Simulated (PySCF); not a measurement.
## Reproducing measurements on 2-oxetanone

**What was measured.**

NIST CCCBDB Release 22 (SRD 101), experimental dipoles lists, for the gas: dipole moment (microwave Stark effect) 4.18 D.

The results are set against them at the end.

Compound: 2-oxetanone, C3H4O2.
SMILES with atom numbers: `[O:1]=[C:2]1[CH2:3][CH2:4][O:5]1` (hydrogens: H6, H7 on C3; H8, H9 on C4)

Geometry (GFN2-xTB, Å), atoms numbered from 1 in this order:
```xyz
9
C3H4O2 angstrom
O      2.2734   -0.5570   -0.1788
C      1.0980   -0.4069   -0.1248
C      0.1466    0.7341    0.1935
C     -0.9220   -0.3298   -0.0817
O      0.1038   -1.3021   -0.3548
H      0.2058    1.1035    1.2134
H      0.1872    1.5662   -0.5037
H     -1.5489   -0.1680   -0.9591
H     -1.5304   -0.6339    0.7707
```

Runs made with PySCF (gas phase, on this GFN2-xTB geometry; no spin–orbit coupling):

```tsv
level	job	basis functions
PBE0/pcSseg-1	shieldings, ring-centre shieldings, charges and field gradients, density and orbital grids written	105
LDA/pcSseg-1, grid level 3	shieldings, ring-centre shieldings, charges and field gradients	105
PBE0/def2-TZVP, grid level 1	shieldings, ring-centre shieldings	179
PW91/pcJ-1, energy threshold 1e-07 Eh, start guess atom	shieldings, ring-centre shieldings	175
PBE0/def2-SVPD	6 singlets by full TDDFT, 2 Tamm–Dancoff triplets, polarisability, density and orbital grids written	138
BLYP/6-311G**	1 singlet by full TDDFT, 2 Tamm–Dancoff triplets, polarisability	114
wB97X/pcJ-1, level shift 0.3 Eh	25 singlets by full TDDFT, polarisability	175
B3LYP/pcJ-1	spin–spin couplings from 9 perturbed nuclei	175
PBE0/STO-3G	spin–spin couplings from 9 perturbed nuclei	29
```

All basis functions are spherical.

Results beside the measurements:

**Dipole moment.** Measured: 4.18 D (NIST CCCBDB Release 22 (SRD 101), experimental dipoles).

```json
{"level": "PBE0/pcSseg-1", "computed (D)": "4.27", "computed − measured (D)": "+0.09", "% (from the printed values)": "+2"}
{"level": "LDA/pcSseg-1", "computed (D)": "4.16", "computed − measured (D)": "-0.02", "% (from the printed values)": "0"}
{"level": "PBE0/def2-TZVP", "computed (D)": "4.18", "computed − measured (D)": "0.00", "% (from the printed values)": "0"}
{"level": "PW91/pcJ-1", "computed (D)": "4.05", "computed − measured (D)": "-0.13", "% (from the printed values)": "-3"}
{"level": "PBE0/def2-SVPD", "computed (D)": "4.30", "computed − measured (D)": "+0.12", "% (from the printed values)": "+3"}
{"level": "BLYP/6-311G**", "computed (D)": "3.85", "computed − measured (D)": "-0.33", "% (from the printed values)": "-8"}
{"level": "wB97X/pcJ-1", "computed (D)": "4.40", "computed − measured (D)": "+0.22", "% (from the printed values)": "+5"}
{"level": "B3LYP/pcJ-1", "computed (D)": "4.27", "computed − measured (D)": "+0.09", "% (from the printed values)": "+2"}
{"level": "PBE0/STO-3G", "computed (D)": "2.74", "computed − measured (D)": "-1.44", "% (from the printed values)": "-34"}
```

Closest is PBE0/def2-TZVP (0.00 D), furthest PBE0/STO-3G (-1.44 D); one molecule doesn't rank methods. The computed dipoles belong to one fixed geometry; measured ones are averaged over vibrations unless marked μe. Magnitudes are compared, not signs.

No measured geometry was used, and the causes of the misses weren't examined.

Time and hardware: 9 timed runs behind this (inputs of 9 atoms) needed 4.6 to 19 s of wall time each (median 14 s), on one thread of Arm Neoverse N1 or Arm Neoverse V2 (where recorded). Of these: PBE0/STO-3G indirect spin-spin coupling, 4.6 s; LDA/pcSseg-1 NMR shielding, 6.5 s; PW91/pcJ-1 NMR shielding, 8.8 s; TDDFT BLYP/6-311G**, 14 s; B3LYP/pcJ-1 indirect spin-spin coupling, 17 s; TDDFT PBE0/def2-SVPD, 19 s. Each time covers all that its run computed. Some hosts were shared, so the times are rough.
